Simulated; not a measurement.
With plane-wave PAW LDA, PbO in the tetragonal phase (P4/nmm; Pb on 2c, O on 2a) relaxes to a = 3.944 Å, c = 4.893 Å. O has 4 nearest neighbours from 2.30 Å (tetrahedral). Its formation energy from the elements is -1.14 eV/atom, with no fitted shifts.

It is gapped at this level: 1.05 eV (indirect). The valence maximum lies on the M–Γ line, 82 % of the way from M and the conduction minimum at M. The hole mass is 1.5, 1.8, 13 mₑ (principal values).

An equation-of-state fit gives a bulk modulus of 246 kbar. The relaxed-ion elastic constants in GPa are C11 = 80.4, C12 = 75.5, C13 = 19.1, C33 = 24.9, C44 = 20.0, C66 = 63.4. Perturbation theory gives ε∞ = 7.03 (xx = yy), 6.39 (zz). Letting the ions move raises it to ε0 = 19.3 (xx = yy), 9.59 (zz). Born charges are Pb +2.91, O -2.91 e. The phonon dispersion is stable (no imaginary branch). Without the LO–TO term the highest mode at Γ lies at 422 cm⁻¹.

Measured, for comparison: gap (eV) 2.03 [optical gap; temperature not stated; as given in Jiangang He, Cesare Franchini, Journal of Physics Condensed Matter (2017), arXiv:1706.08159] against 1.05 (no spin–orbit coupling); a (Å) 3.975 [room temperature; as given in P. Canepa, P. Ugliengo, M. Alfredsson, The Journal of Physical Chemistry C (2012), arXiv:1204.2842] against 3.944; c (Å) 5.023 [room temperature; as given in P. Canepa, P. Ugliengo, M. Alfredsson, The Journal of Physical Chemistry C (2012), arXiv:1204.2842] against 4.893. The calculation is for a static lattice.

The cell was relaxed with LDA under the symmetry of its start. A crystal of weakly bound layers computed without a dispersion correction: the cell and the soft elastic constants depend strongly on that. The references are the lowest solids computed at this level, not always the standard phases (solids in place of the gases). Spin–orbit coupling is left out wherever it is not named.

Potentials: the later of the program's two PAW sets.
